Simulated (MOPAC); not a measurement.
Job for MOPAC: AM1 on CH5N (SMILES CN).

```
AM1 1SCF PRECISE CHARGE=0 THREADS=1
CH5N

C     -0.38378965 1    -0.55512101 1     4.42810936 1
N      0.53366078 1     0.11412890 1     3.47663392 1
H     -1.23014283 1     0.10311917 1     4.61247149 1
H      0.10734470 1    -0.79405169 1     5.37215337 1
H     -0.75344252 1    -1.46840119 1     3.96674293 1
H      0.90000968 1     0.96987042 1     3.88515529 1
H      1.33852584 1    -0.47800178 1     3.28960817 1
```

It printed:

```
*******************************************************************************
 **                                                                           **
 **                              MOPAC v23.2.5                                **
 **                                                                           **
 *******************************************************************************
 ** MOPAC's Digital Object Identifier: https://doi.org/10.5281/zenodo.6511958 **
 **                                                                           **
 ** Please cite the open-source release paper for use of this MOPAC version:  **
 ** J. E. Moussa and J. J. P. Stewart (2026)                                  **
 ** MOPAC: An open-source semiempirical molecular orbital program             **
 ** J. Open Source Softw., 11(119), 8025, https://doi.org/10.21105/joss.08025 **
 *******************************************************************************

                              AM1 CALCULATION RESULTS

 *******************************************************************************
 *  AM1        - The AM1 Hamiltonian to be used
 *
 *
 *
 *                 CHARGE ON SYSTEM = 0
 *
 *
 *
 *  PRECISE    - TIGHTER CRITERIA TO BE USED
 *  1SCF       - DO 1 SCF AND THEN STOP
 *  THREADS=1  - MULTI-THREADING NOT USED
 *  T=         - A TIME OF 172800.0 SECONDS REQUESTED
 *  DUMP=N     - RESTART FILE WRITTEN EVERY 7200.0 SECONDS REQUESTED
 *******************************************************************************
AM1 1SCF PRECISE CHARGE=0 THREADS=1
 CH5N

   ATOM   CHEMICAL          X               Y               Z
  NUMBER   SYMBOL      (ANGSTROMS)     (ANGSTROMS)     (ANGSTROMS)

     1       C         -0.38378965  *  -0.55512101  *   4.42810936  *
     2       N          0.53366078  *   0.11412890  *   3.47663392  *
     3       H         -1.23014283  *   0.10311917  *   4.61247149  *
     4       H          0.10734470  *  -0.79405169  *   5.37215337  *
     5       H         -0.75344252  *  -1.46840119  *   3.96674293  *
     6       H          0.90000968  *   0.96987042  *   3.88515529  *
     7       H          1.33852584  *  -0.47800178  *   3.28960817  *



          CARTESIAN COORDINATES

    NO.       ATOM           X           Y           Z

     1         C         -0.3838     -0.5551      4.4281
     2         N          0.5337      0.1141      3.4766
     3         H         -1.2301      0.1031      4.6125
     4         H          0.1073     -0.7941      5.3722
     5         H         -0.7534     -1.4684      3.9667
     6         H          0.9000      0.9699      3.8852
     7         H          1.3385     -0.4780      3.2896

  H: (AM1): M.J.S. DEWAR ET AL, J. AM. CHEM. SOC. 107 3902-3909 (1985)
  C: (AM1): M.J.S. DEWAR ET AL, J. AM. CHEM. SOC. 107 3902-3909 (1985)
  N: (AM1): M.J.S. DEWAR ET AL, J. AM. CHEM. SOC. 107 3902-3909 (1985)

           Empirical Formula: C H5 N  =     7 atoms



      MOLECULAR POINT GROUP   :   Cs


      RHF CALCULATION, NO. OF DOUBLY OCCUPIED LEVELS = 7


 -------------------------------------------------------------------------------
 AM1 1SCF PRECISE CHARGE=0 THREADS=1
 CH5N



     1SCF WAS SPECIFIED, SO BFGS WAS NOT USED
     SCF FIELD WAS ACHIEVED


                              AM1 CALCULATION
                                                       MOPAC v23.2.5 Linux




          FINAL HEAT OF FORMATION =         -4.65686 KCAL/MOL =     -19.48431 KJ/MOL


          COSMO AREA              =         71.26 SQUARE ANGSTROMS
          COSMO VOLUME            =         52.22 CUBIC ANGSTROMS

          IONIZATION POTENTIAL    =          9.957554 EV
          HOMO LUMO ENERGIES (EV) =         -9.958  3.692
          NO. OF FILLED LEVELS    =          7
          MOLECULAR WEIGHT        =         31.0572         POINT GROUP:  Cs

          MOLECULAR DIMENSIONS (Angstroms)

            Atom       Atom       Distance
            H     6    H     5     2.94716
            H     7    H     3     2.77341
            H     4    N     2     1.72432


          SCF CALCULATIONS        =          1





   ATOM   CHEMICAL          X               Y               Z
  NUMBER   SYMBOL      (ANGSTROMS)     (ANGSTROMS)     (ANGSTROMS)

     1       C         -0.38378965  *  -0.55512101  *   4.42810936  *
     2       N          0.53366078  *   0.11412890  *   3.47663392  *
     3       H         -1.23014283  *   0.10311917  *   4.61247149  *
     4       H          0.10734470  *  -0.79405169  *   5.37215337  *
     5       H         -0.75344252  *  -1.46840119  *   3.96674293  *
     6       H          0.90000968  *   0.96987042  *   3.88515529  *
     7       H          1.33852584  *  -0.47800178  *   3.28960817  *

                             CARTESIAN COORDINATES

   1    C       -0.383789650    -0.555121010     4.428109360
   2    N        0.533660780     0.114128900     3.476633920
   3    H       -1.230142830     0.103119170     4.612471490
   4    H        0.107344700    -0.794051690     5.372153370
   5    H       -0.753442520    -1.468401190     3.966742930
   6    H        0.900009680     0.969870420     3.885155290
   7    H        1.338525840    -0.478001780     3.289608170


           Empirical Formula: C H5 N  =     7 atoms



      MOLECULAR POINT GROUP   :   Cs


                  EIGENVALUES
 -34.90512 -25.74063 -16.74190 -15.39680 -14.08736 -12.68438  -9.95755   3.69202
   4.36180   4.38716   4.94938   5.94328   6.04603


              NET ATOMIC CHARGES AND DIPOLE CONTRIBUTIONS

  ATOM NO.   TYPE          CHARGE      No. of ELECS.   s-Pop       p-Pop
    1          C          -0.137123        4.1371     1.22302     2.91411
    2          N          -0.334588        5.3346     1.61727     3.71731
    3          H           0.084243        0.9158     0.91576
    4          H           0.040212        0.9598     0.95979
    5          H           0.084228        0.9158     0.91577
    6          H           0.131516        0.8685     0.86848
    7          H           0.131513        0.8685     0.86849
 DIPOLE           X         Y         Z       TOTAL
 POINT-CHG.     0.027    -0.213     0.537     0.578
 HYBRID         0.713    -0.148     0.884     1.145
 SUM            0.740    -0.361     1.422     1.643


          ATOMIC ORBITAL ELECTRON POPULATIONS

     Atom    s        px        py        pz
    1  C   1.22302   0.97301   1.00156   0.93953
    2  N   1.61727   1.19689   1.08311   1.43732
    3  H   0.91576
    4  H   0.95979
    5  H   0.91577
    6  H   0.86848
    7  H   0.86849

 **********************
 *                    *
 * JOB ENDED NORMALLY *
 *                    *
 **********************




 == MOPAC DONE ==
```

The run finished.

Cost: about 0.03 core-seconds (a rough figure).
